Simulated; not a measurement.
C$_{2}$H$_{6}$O$_{2}$, singlet: a pair in one relaxed arrangement.

The input file, in.yaml:

```yaml
crystal:
  periodic: [false, false, false]
  atoms:
    - {symbol: O, position_ang: [0.244649, -0.715493, -2.693928]}
    - {symbol: H, position_ang: [0.689403, -0.341987, -3.456361]}
    - {symbol: H, position_ang: [0.024663, 0.040065, -2.127900]}
    - {symbol: C, position_ang: [-0.200927, 0.226881, 1.819757]}
    - {symbol: C, position_ang: [-0.059326, 0.063006, 0.346589]}
    - {symbol: O, position_ang: [-0.265182, 0.940636, -0.454732]}
    - {symbol: H, position_ang: [-0.931440, -0.497592, 2.193632]}
    - {symbol: H, position_ang: [-0.508394, 1.239614, 2.075269]}
    - {symbol: H, position_ang: [0.750430, -0.015806, 2.303664]}
    - {symbol: H, position_ang: [0.256125, -0.939126, -0.005891]}
basis:
  gaussian: {orbitals: "def2-TZVPPD.json"}
hamiltonian: {xc: r2scan, dispersion: d4}
```

The basis file named in the input lies beside it (Basis Set Exchange, JSON).

Run by:

```bash
dft run in.yaml --threads 4 --pin off --events-out ev --progress --plain --max-ram 9574MiB
```

Output of the program:

```
Functional definition: r2SCAN
  name "r2SCAN"
  cite "Furness, Kaplan, Ning, Perdew & Sun, J. Phys. Chem. Lett. 11, 8208 (2020) doi:10.1021/acs.jpclett.0c02405"
  cite "Furness, Kaplan, Ning, Perdew & Sun, J. Phys. Chem. Lett. 11, 9248 (2020) doi:10.1021/acs.jpclett.0c03077"
  parent r2scan
  parameter k0 = 0.174
  parameter k1 = 0.065
  parameter a1 = 4.9479
  exchange = r2scan_x(k0 = k0, k1 = k1, a1 = a1)
  correlation = r2scan_c
1070 factors; their error is unknown
mean field evaluation 1: about -6253.9136 eV, gradient 7.9e1 eV
mean field evaluation 2: about -6234.5863 eV, gradient 1.3e2 eV
mean field evaluation 4: about -6264.9793 eV, gradient 1.1e1 eV
mean field evaluation 8: about -6265.2120 eV, gradient 2.5e-1 eV
mean field evaluation 16: about -6265.1819 eV, gradient 1.9e-4 eV
mean field -6265.18186792 eV, -230.2411869533 hartree, gradient 1.5e-5 eV, S^2 0.000000; 0 other end points of the search recorded, 0 dependent functions left out
reference -6265.18188719 eV, -230.2411876616 hartree; 17, 17 occupied and 239, 239 virtual orbitals, 1070 factors
Total energy: -6265.21086001 eV, -230.2422523929 hartree
```

Hardware: 4 CPU threads of an Arm Neoverse V1, shared host. Wall time about 3.3 s.
